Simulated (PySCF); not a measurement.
# C₂H₆: fields and orbitals, part 3 of 3

Aim: take C₂H₆ and analyse its density (charges, bond critical points, surface potential), see where an electron leaves and enters and measure its response to a uniform field.

PySCF 2.14.0; Gaussian basis, gas phase. The steps go on from the part before.

**5. Response to an electric field (B3LYP/def2-svpd)**

File input.py:

```python
import numpy as np
from pyscf import gto, scf, dft
from pyscf.scf import atom_ks, atom_hf
from scipy.linalg import block_diag

def solve(mol, dm0=None, hcore=None):
    mf = (dft.UKS if mol.spin else dft.RKS)(mol, xc='b3lyp')
    mf.grids.level = 3
    mf = mf.density_fit(auxbasis='def2-universal-jkfit')
    mf.conv_tol, mf.max_cycle = 1e-8, 80
    if hcore is not None:
        mf.get_hcore = lambda *args: hcore
    mf.kernel(dm0)
    if not mf.converged:
        mf = mf.newton().run(mf.mo_coeff, mf.mo_occ, max_cycle=30)
    assert mf.converged, 'SCF not converged'
    return mf

mol = gto.M(atom='''
C     -0.76071     0.00002     0.00001
C      0.76069     0.00001     0.00000
H     -1.14376     0.38525    -0.94235
H     -1.14354    -1.00896     0.13753
H     -1.14376     0.62351     0.80480
H      1.14374     1.00832    -0.14053
H      1.14373    -0.62584    -0.80296
H      1.14374    -0.38245     0.94348
''', basis='def2-svpd', charge=0, spin=0, verbose=4)
field = np.array([0.004, 0.0, 0.0])  # atomic units
mol.set_common_orig(mol.atom_charges() @ mol.atom_coords() / mol.atom_charges().sum())
mf = solve(mol)
out = dict(dm0=mf.make_rdm1(), d0=mf.dip_moment(unit='AU'), e0=mf.e_tot)
for name, sign in (('p', 1), ('m', -1)):
    h = mf.get_hcore() + sign * np.einsum('x,xij->ij', field, mol.intor('int1e_r'))
    mi = solve(mol, mf.make_rdm1(), h)
    out.update({'dm' + name: mi.make_rdm1(), 'd' + name: mi.dip_moment(unit='AU'), 'e' + name: mi.e_tot})
# spherically averaged free atoms, for the promolecule
atm = atom_ks.get_atm_nrks(mol, xc='b3lyp')
pro = block_diag(*[(atm[a[0]][2] * atm[a[0]][3]) @ atm[a[0]][2].T for a in mol._atom])
np.savez('result.npz', pro=pro, **out)
```

Launch:

```sh
$ OMP_NUM_THREADS=1 python input.py
```

Log:

```text
[ENV] PYSCF_TMPDIR <dir>
[ENV] PYSCF_MAX_MEMORY 2200
[INPUT] verbose = 4
[INPUT] num. atoms = 8
[INPUT] num. electrons = 18
[INPUT] charge = 0
[INPUT] spin (= nelec alpha-beta = 2S) = 0
[INPUT] symmetry False subgroup None
[INPUT] Mole.unit = angstrom
[INPUT] Symbol           X                Y                Z      unit          X                Y                Z       unit  Magmom
[INPUT]  1 C     -0.760710000000   0.000020000000   0.000010000000 AA   -1.437533560218   0.000037794522   0.000018897261 Bohr   0.0
[INPUT]  2 C      0.760690000000   0.000010000000   0.000000000000 AA    1.437495765695   0.000018897261   0.000000000000 Bohr   0.0
[INPUT]  3 H     -1.143760000000   0.385250000000  -0.942350000000 AA   -2.161393152233   0.728016989489  -1.780783413484 Bohr   0.0
[INPUT]  4 H     -1.143540000000  -1.008960000000   0.137530000000 AA   -2.160977412485  -1.906658070641   0.259894033911 Bohr   0.0
[INPUT]  5 H     -1.143760000000   0.623510000000   0.804800000000 AA   -2.161393152233   1.178263135928   1.520851585050 Bohr   0.0
[INPUT]  6 H      1.143740000000   1.008320000000  -0.140530000000 AA    2.161355357710   1.905448645921  -0.265563212285 Bohr   0.0
[INPUT]  7 H      1.143730000000  -0.625840000000  -0.802960000000 AA    2.161336460449  -1.182666197798  -1.517374488981 Bohr   0.0
[INPUT]  8 H      1.143740000000  -0.382450000000   0.943480000000 AA    2.161355357710  -0.722725756340   1.782918804005 Bohr   0.0

nuclear repulsion = 42.4438773612387
number of shells = 40
number of NR pGTOs = 120
number of NR cGTOs = 88
basis = def2-svpd
ecp = {}

******** <class 'pyscf.df.df_jk.DFRKS'> ********
method = DFRKS
initial guess = minao
damping factor = 0
level_shift factor = 0
DIIS = <class 'pyscf.scf.diis.CDIIS'>
diis_start_cycle = 1
diis_space = 8
diis_damp = 0
SCF conv_tol = 1e-08
SCF conv_tol_grad = None
SCF max_cycles = 80
direct_scf = False
XC library pyscf.dft.libxc version 7.0.0
    S. Lehtola, C. Steigemann, M. J.T. Oliveira, and M. A.L. Marques.,  SoftwareX 7, 1–5 (2018)
XC functionals = b3lyp
    P. J. Stephens, F. J. Devlin, C. F. Chabalowski, and M. J. Frisch.,  J. Phys. Chem. 98, 11623 (1994)
radial grids:
    Treutler-Ahlrichs [JCP 102, 346 (1995); DOI:10.1063/1.469408] (M4) radial grids

becke partition: Becke, JCP 88, 2547 (1988); DOI:10.1063/1.454033
pruning grids: <function nwchem_prune at 0x74d986b8f600>
grids dens level: 3
symmetrized grids: False
atomic radii adjust function: <function treutler_atomic_radii_adjust at 0x74d986b8fba0>
small_rho_cutoff = 0
Set gradient conv threshold to 0.0001
Initial guess from minao.
tot grids = 87088
******** <class 'pyscf.df.df.DF'> ********
auxbasis = def2-universal-jkfit
init E= -79.6436967925951
  HOMO = -0.397944788790799  LUMO = -0.00736498600721314  gap/eV = 10.62822
cycle= 1 E= -79.7458452355139  delta_E= -0.102  |g|= 0.328  |ddm|= 3.27
  HOMO = -0.28801761477858  LUMO = 0.0368108879053053  gap/eV = 8.83903
cycle= 2 E= -79.7320683655381  delta_E= 0.0138  |g|= 0.404  |ddm|= 0.762
  HOMO = -0.345852024006446  LUMO = 0.0222899286918294  gap/eV = 10.01765
cycle= 3 E= -79.7764879811846  delta_E= -0.0444  |g|= 0.0137  |ddm|= 0.389
  HOMO = -0.346686544814218  LUMO = 0.0220973228476082  gap/eV = 10.03512
cycle= 4 E= -79.7765310696853  delta_E= -4.31e-05  |g|= 0.00314  |ddm|= 0.0323
  HOMO = -0.346674391189863  LUMO = 0.022077653421801  gap/eV = 10.03425
cycle= 5 E= -79.7765335739575  delta_E= -2.5e-06  |g|= 5.97e-05  |ddm|= 0.00655
  HOMO = -0.346688095631231  LUMO = 0.0220746679884218  gap/eV = 10.03455
cycle= 6 E= -79.7765335752106  delta_E= -1.25e-09  |g|= 6.4e-06  |ddm|= 0.000167
  HOMO = -0.3466859354339  LUMO = 0.0220754100622931  gap/eV = 10.03451
Extra cycle  E= -79.776533575209  delta_E= 1.65e-12  |g|= 7.22e-06  |ddm|= 1.7e-05
converged SCF energy = -79.776533575209
Dipole moment(X, Y, Z, A.U.):  0.00004,  0.00003, -0.00001

******** <class 'pyscf.df.df_jk.DFRKS'> ********
method = DFRKS
initial guess = minao
damping factor = 0
level_shift factor = 0
DIIS = <class 'pyscf.scf.diis.CDIIS'>
diis_start_cycle = 1
diis_space = 8
diis_damp = 0
SCF conv_tol = 1e-08
SCF conv_tol_grad = None
SCF max_cycles = 80
direct_scf = False
XC library pyscf.dft.libxc version 7.0.0
    S. Lehtola, C. Steigemann, M. J.T. Oliveira, and M. A.L. Marques.,  SoftwareX 7, 1–5 (2018)
XC functionals = b3lyp
    P. J. Stephens, F. J. Devlin, C. F. Chabalowski, and M. J. Frisch.,  J. Phys. Chem. 98, 11623 (1994)
radial grids:
    Treutler-Ahlrichs [JCP 102, 346 (1995); DOI:10.1063/1.469408] (M4) radial grids

becke partition: Becke, JCP 88, 2547 (1988); DOI:10.1063/1.454033
pruning grids: <function nwchem_prune at 0x74d986b8f600>
grids dens level: 3
symmetrized grids: False
atomic radii adjust function: <function treutler_atomic_radii_adjust at 0x74d986b8fba0>
small_rho_cutoff = 0
Overwritten attributes  get_hcore  of <class 'pyscf.df.df_jk.DFRKS'>
Set gradient conv threshold to 0.0001
tot grids = 87088
******** <class 'pyscf.df.df.DF'> ********
auxbasis = def2-universal-jkfit
init E= -79.7765337551265
  HOMO = -0.346178596249443  LUMO = 0.0183541337967466  gap/eV = 9.91944
cycle= 1 E= -79.7767583230276  delta_E= -0.000225  |g|= 0.00718  |ddm|= 0.0597
  HOMO = -0.346656340239953  LUMO = 0.0192790080379268  gap/eV = 9.95761
cycle= 2 E= -79.7767702317882  delta_E= -1.19e-05  |g|= 0.00525  |ddm|= 0.0288
  HOMO = -0.3465024619624  LUMO = 0.019069732207365  gap/eV = 9.94773
cycle= 3 E= -79.7767777521908  delta_E= -7.52e-06  |g|= 0.00159  |ddm|= 0.00863
  HOMO = -0.346517824108968  LUMO = 0.019048474435218  gap/eV = 9.94757
cycle= 4 E= -79.7767783503891  delta_E= -5.98e-07  |g|= 4.53e-05  |ddm|= 0.00224
  HOMO = -0.346517662600972  LUMO = 0.0190459331798918  gap/eV = 9.94749
cycle= 5 E= -79.776778350948  delta_E= -5.59e-10  |g|= 3.39e-06  |ddm|= 0.000104
  HOMO = -0.346516978428248  LUMO = 0.0190462593808092  gap/eV = 9.94748
Extra cycle  E= -79.7767783509487  delta_E= -6.54e-13  |g|= 3.37e-06  |ddm|= 1.25e-05
converged SCF energy = -79.7767783509487
Dipole moment(X, Y, Z, A.U.):  0.12237,  0.00004, -0.00001

******** <class 'pyscf.df.df_jk.DFRKS'> ********
method = DFRKS
initial guess = minao
damping factor = 0
level_shift factor = 0
DIIS = <class 'pyscf.scf.diis.CDIIS'>
diis_start_cycle = 1
diis_space = 8
diis_damp = 0
SCF conv_tol = 1e-08
SCF conv_tol_grad = None
SCF max_cycles = 80
direct_scf = False
XC library pyscf.dft.libxc version 7.0.0
    S. Lehtola, C. Steigemann, M. J.T. Oliveira, and M. A.L. Marques.,  SoftwareX 7, 1–5 (2018)
XC functionals = b3lyp
    P. J. Stephens, F. J. Devlin, C. F. Chabalowski, and M. J. Frisch.,  J. Phys. Chem. 98, 11623 (1994)
radial grids:
    Treutler-Ahlrichs [JCP 102, 346 (1995); DOI:10.1063/1.469408] (M4) radial grids

becke partition: Becke, JCP 88, 2547 (1988); DOI:10.1063/1.454033
pruning grids: <function nwchem_prune at 0x74d986b8f600>
grids dens level: 3
symmetrized grids: False
atomic radii adjust function: <function treutler_atomic_radii_adjust at 0x74d986b8fba0>
small_rho_cutoff = 0
Set gradient conv threshold to 0.0001
tot grids = 87088
******** <class 'pyscf.df.df.DF'> ********
auxbasis = def2-universal-jkfit
init E= -79.7765333952928
  HOMO = -0.346177641521614  LUMO = 0.0183540143860679  gap/eV = 9.91941
cycle= 1 E= -79.7767579545313  delta_E= -0.000225  |g|= 0.00719  |ddm|= 0.0597
  HOMO = -0.346655899948289  LUMO = 0.0192792142578049  gap/eV = 9.95760
cycle= 2 E= -79.7767698508122  delta_E= -1.19e-05  |g|= 0.00527  |ddm|= 0.0288
  HOMO = -0.346501822853758  LUMO = 0.0190699362831439  gap/eV = 9.94771
cycle= 3 E= -79.776777411704  delta_E= -7.56e-06  |g|= 0.00159  |ddm|= 0.00864
  HOMO = -0.346517145800536  LUMO = 0.0190485249560699  gap/eV = 9.94755
cycle= 4 E= -79.7767780097431  delta_E= -5.98e-07  |g|= 4.52e-05  |ddm|= 0.00225
  HOMO = -0.346516966019974  LUMO = 0.0190459898878492  gap/eV = 9.94747
cycle= 5 E= -79.7767780103011  delta_E= -5.58e-10  |g|= 3.33e-06  |ddm|= 0.000104
  HOMO = -0.346516304019659  LUMO = 0.0190463100006246  gap/eV = 9.94747
Extra cycle  E= -79.7767780103016  delta_E= -5.12e-13  |g|= 3.28e-06  |ddm|= 1.24e-05
converged SCF energy = -79.7767780103016
Dipole moment(X, Y, Z, A.U.): -0.12229,  0.00003, -0.00002
Spherically averaged atomic KS for {'H', 'C'}

******** <class 'pyscf.scf.atom_ks.AtomSphAverageRKS'> ********
method = AtomSphAverageRKS
initial guess = vsap
damping factor = 0
level_shift factor = 0
diis_start_cycle = 1
diis_space = 12
SCF conv_tol = 1e-09
SCF conv_tol_grad = None
SCF max_cycles = 50
direct_scf = True
direct_scf_tol = 1e-13
XC library pyscf.dft.libxc version 7.0.0
    S. Lehtola, C. Steigemann, M. J.T. Oliveira, and M. A.L. Marques.,  SoftwareX 7, 1–5 (2018)
XC functionals = b3lyp
    P. J. Stephens, F. J. Devlin, C. F. Chabalowski, and M. J. Frisch.,  J. Phys. Chem. 98, 11623 (1994)
radial grids:
    Treutler-Ahlrichs [JCP 102, 346 (1995); DOI:10.1063/1.469408] (M4) radial grids

becke partition: Becke, JCP 88, 2547 (1988); DOI:10.1063/1.454033
pruning grids: <function nwchem_prune at 0x74d986b8f600>
grids dens level: 3
symmetrized grids: False
atomic radii adjust function: <function treutler_atomic_radii_adjust at 0x74d986b8fba0>
User specified grid scheme (100, 434)
small_rho_cutoff = 0
Set gradient conv threshold to 3.16228e-05
tot grids = 24752
init E= 4.76701798583994
cycle= 1 E= 4.74863575451133  delta_E= -0.0184  |g|=    0  |ddm|= 0.545
cycle= 2 E= 4.74326794545092  delta_E= -0.00537  |g|=    0  |ddm|= 0.325
cycle= 3 E= 4.74040959584038  delta_E= -0.00286  |g|=    0  |ddm|= 0.158
cycle= 4 E= 4.74019791072221  delta_E= -0.000212  |g|=    0  |ddm|= 0.0632
cycle= 5 E= 4.74008743245939  delta_E= -0.00011  |g|=    0  |ddm|= 0.0315
cycle= 6 E= 4.74007919985524  delta_E= -8.23e-06  |g|=    0  |ddm|= 0.0124
cycle= 7 E= 4.74007492757345  delta_E= -4.27e-06  |g|=    0  |ddm|= 0.0062
cycle= 8 E= 4.74007460761707  delta_E= -3.2e-07  |g|=    0  |ddm|= 0.00245
cycle= 9 E= 4.74007444177025  delta_E= -1.66e-07  |g|=    0  |ddm|= 0.00122
cycle= 10 E= 4.74007442933636  delta_E= -1.24e-08  |g|=    0  |ddm|= 0.000482
cycle= 11 E= 4.74007442289283  delta_E= -6.44e-09  |g|=    0  |ddm|= 0.000241
cycle= 12 E= 4.74007442221355  delta_E= -6.79e-10  |g|=    0  |ddm|= 3.96e-05
Extra cycle  E= 4.74007442216042  delta_E= -5.31e-11  |g|=    0  |ddm|= 3.15e-05
Atomic HF for atom  C  converged. SCF energy = 4.74007442216042

******** <class 'pyscf.scf.atom_ks.AtomSphAverageRKS'> ********
method = AtomSphAverageRKS
initial guess = vsap
damping factor = 0
level_shift factor = 0
diis_start_cycle = 1
diis_space = 12
SCF conv_tol = 1e-09
SCF conv_tol_grad = None
SCF max_cycles = 50
direct_scf = True
direct_scf_tol = 1e-13
XC library pyscf.dft.libxc version 7.0.0
    S. Lehtola, C. Steigemann, M. J.T. Oliveira, and M. A.L. Marques.,  SoftwareX 7, 1–5 (2018)
XC functionals = b3lyp
    P. J. Stephens, F. J. Devlin, C. F. Chabalowski, and M. J. Frisch.,  J. Phys. Chem. 98, 11623 (1994)
radial grids:
    Treutler-Ahlrichs [JCP 102, 346 (1995); DOI:10.1063/1.469408] (M4) radial grids

becke partition: Becke, JCP 88, 2547 (1988); DOI:10.1063/1.454033
pruning grids: <function nwchem_prune at 0x74d986b8f600>
grids dens level: 3
symmetrized grids: False
atomic radii adjust function: <function treutler_atomic_radii_adjust at 0x74d986b8fba0>
User specified grid scheme (100, 434)
small_rho_cutoff = 0
Set gradient conv threshold to 3.16228e-05
tot grids = 26240
init E= 42.0066164562657
cycle= 1 E= 41.9981334704193  delta_E= -0.00848  |g|=    0  |ddm|= 0.231
cycle= 2 E= 41.9980471760357  delta_E= -8.63e-05  |g|=    0  |ddm|= 0.0232
cycle= 3 E= 41.9980460587398  delta_E= -1.12e-06  |g|=    0  |ddm|= 0.00264
cycle= 4 E= 41.9980460445459  delta_E= -1.42e-08  |g|=    0  |ddm|= 0.000298
cycle= 5 E= 41.9980460443651  delta_E= -1.81e-10  |g|=    0  |ddm|= 3.36e-05
Extra cycle  E= 41.9980460443628  delta_E= -2.3e-12  |g|=    0  |ddm|= 3.79e-06
Atomic HF for atom  H  converged. SCF energy = 41.9980460443628
```

It took 7.6 s on 1 thread of Intel Xeon 6975P-C (Granite Rapids), shared host; peak memory 0.38 GiB.

**6. Post-processing**

Change of the density in a field of 0.21 V/Å.

The induced dipole is 0.31 D (along the field); α along this axis, from the fields in both directions, is 31 bohr³ (4.5 Å³).

Electrons gather most on H3, H4 and H5 alike (Hirshfeld charge changes by −0.004 e) and leave H6, H7 and H8 alike most (+0.004 e); 0.031 electrons are displaced in all.

**7. Outcome**

The summary covers parts 1 to 3.

```
                                        quantity           value
                 dipole moment (B3LYP/def2-svpd)          0.00 D
                    HOMO, LUMO (B3LYP/def2-svpd)  -9.43, 0.60 eV
polarisability along the field (B3LYP/def2-svpd)      30.6 bohr³
```

At B3LYP/def2-svpd: The highest Hirshfeld charge is on H3, H4, H5, H6, H7 and H8 (+0.03 e), the lowest on C1 and C2 (−0.10 e). The geometry was not optimised at these levels.
